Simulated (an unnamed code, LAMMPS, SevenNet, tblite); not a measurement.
# Elastic constant C11 of wurtzite GaN: levels of theory against measurement

Reference value: 390 GPa (measured, temperature not stated, no zero-point or thermal correction, our sources range from 359 to 390; as tabulated in Oses et al. (2018), arXiv:1811.08464).

```csv
level (code),value (GPa),cell (Å³/atom),difference (%)
"ionic model zapol1997 (shell model, LAMMPS)",387,11.63,-0.8
Stillinger–Weber GaN.sw (LAMMPS),353,11.48,-9.5
GFN1-xTB (tblite),174,12.90,-55
SevenNet-0,311,11.75,-20
SevenNet-l3i5,314,11.73,-19.5
LDA (unnamed code),368,11.05,-5.6
PBE (unnamed code),324,11.76,-16.9
PBEsol (unnamed code),344,11.37,-11.8
r²SCAN (unnamed code),363,11.37,-6.9
B3LYP (VWN-RPA form) (unnamed code),353,11.68,-9.5
HSE06 (unnamed code),367,11.37,-5.9
Hartree–Fock (unnamed code),424,11.40,+8.7
```

The reference's temperature isn't stated, so close values are not ranked against it. Off by more than 25 %, or 35 % on the side where a correction would as a rule narrow the miss (bounds picked here): GFN1-xTB (-55 %).

The reference isn't brought to a static lattice, while the calculations are for one, so the differences are not the levels' errors alone. A static lattice is as a rule stiffer than a warm one, by over a tenth in soft solids.  GFN1-xTB: the method was fitted mainly to molecules. GFN1-xTB: the run uses a supercell at the zone centre in place of a k mesh. Each level is taken at its own relaxed cell. Cutoffs and k meshes differ between the levels. The unnamed code's density-functional and Hartree–Fock values are scalar-relativistic unless marked +SOC, with PAW data made under PBE.

Empirical potentials (Stillinger–Weber GaN.sw, ionic model zapol1997) are fitted to chosen data: where that held the value shown, agreement is built in, and what lay outside the fit can be far off. Machine-learned potentials (SevenNet-0, SevenNet-l3i5) are trained on DFT data: a solid inside that data is no test of them.

Differences are worked out from the printed values.

The unnamed code is a program for electronic structure.
